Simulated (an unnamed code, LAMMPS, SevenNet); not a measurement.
## Ladder of methods for the bulk modulus of A-type hexagonal La2O3

Reference value: 113 GPa (measured, 300 K, not corrected to a static lattice; as tabulated in Santana et al. (2016), arXiv:1608.06321).

```
level (code)                                value (GPa)  cell (Å³/atom)
------------------------------------------  -----------  --------------
ionic model bush1994 (shell model, LAMMPS)          158           16.53
SevenNet-l3i5                                       107           16.61
LDA (unnamed code)                                        124           15.54
PBE (unnamed code)                                        109           16.64
PBEsol+SOC (unnamed code)                                 117           15.96
revPBE (unnamed code)                                       …           16.98
RPBE (unnamed code)                                         …           17.12
PBE-D4 (unnamed code)                                     113           16.24
PBEsol-D3(BJ) (unnamed code)                                …           15.56
rVV10 (unnamed code)                                      112           16.82
r²SCAN+SOC (unnamed code)                                 116           16.43
r²SCAN+rVV10 (unnamed code)                                 …           16.24
```

Task: Fill in the missing entries.

Result: 
- revPBE (unnamed code), value (GPa): 103
- RPBE (unnamed code), value (GPa): 101
- PBEsol-D3(BJ) (unnamed code), value (GPa): 122
- r²SCAN+rVV10 (unnamed code), value (GPa): 119

Differences against the reference: ionic model bush1994 +40 %, SevenNet-l3i5 -5.3 %, LDA +9.7 %, PBE -3.5 %, PBEsol+SOC +3.5 %, revPBE -8.8 %, RPBE -10.6 %, PBE-D4 0.0 %, PBEsol-D3(BJ) +8.0 %, rVV10 -0.9 %, r²SCAN+SOC +2.7 %, r²SCAN+rVV10 +5.3 %.

The reference is not for a static lattice or low temperature, so close values are not ranked against it. Off by more than 20 %, or 28 % on the side where a correction would as a rule narrow the miss (bounds picked here): ionic model bush1994 (+40 %).

The reference isn't brought to a static lattice, while the calculations are for one, so the differences are not the levels' errors alone. A static lattice is as a rule stiffer than a warm one, by over a tenth in soft solids.  Each level is taken at its own relaxed cell. Cutoffs differ between the levels. The unnamed code's density-functional and Hartree–Fock values are scalar-relativistic unless marked +SOC, with PAW data made under PBE.

Empirical potentials (ionic model bush1994) are fitted to chosen data: where that held the value shown, agreement is built in, and what lay outside the fit can be far off. Machine-learned potentials (SevenNet-l3i5) are trained on DFT data: a solid inside that data is no test of them.

Differences are worked out from the printed values.
